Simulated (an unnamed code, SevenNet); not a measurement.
**How well does each level of theory give the lattice parameter c of 1T (CdI2-type) PtSe2?**

Reference value: 5.074 Å (measured, temperature not stated, zero-point anharmonic expansion removed (computed with revB86b-DF2); no thermal correction; as tabulated in Björkman (2014), arXiv:1406.2436).

```tsv
level (code)	value (Å)
SevenNet-0	5.602
LDA (unnamed code)	?
PBE (unnamed code)	6.475
PBE-D3(BJ) (unnamed code)	4.823
r²SCAN0 (unnamed code)	6.054
```

### Question
Fill in the missing entries.

### Answer

- LDA (unnamed code), value (Å): 4.762

Differences against the reference: SevenNet-0 +10.4 %, LDA -6.15 %, PBE +28 %, PBE-D3(BJ) -4.95 %, r²SCAN0 +19.3 %.

The reference's temperature isn't stated, so close values are not ranked against it. Off by more than 1.75 %, or 2.45 % on the side where a correction would as a rule narrow the miss (bounds picked here): PBE (+28 %), r²SCAN0 (+19.3 %), SevenNet-0 (+10.4 %), LDA (-6.15 %), PBE-D3(BJ) (-4.95 %).

Any thermal expansion is left in the reference, while the calculations are for a static lattice, so the differences are not the levels' errors alone.  Density-functional levels without +SOC have no spin–orbit coupling. SevenNet-0: the potential is trained on PBE and PBE+U data without a dispersion term, yet its c is well below PBE's own. LDA: LDA has no dispersion term either, though it tends to give short spacings of layers, chains or molecules. PBE: for a layered or molecular solid the relaxed cell lies over 5 % above the published volume, where the minimum can be shallow. PBE, r²SCAN0: the cell comes from a level without a dispersion term, which matters for the spacing of layers, chains or molecules. Cutoffs and k meshes differ between the levels. The unnamed code's density-functional and Hartree–Fock values are scalar-relativistic unless marked +SOC, with PAW data made under PBE.

Machine-learned potentials (SevenNet-0) are trained on DFT data: a solid inside that data is no test of them.

Differences are worked out from the printed values.
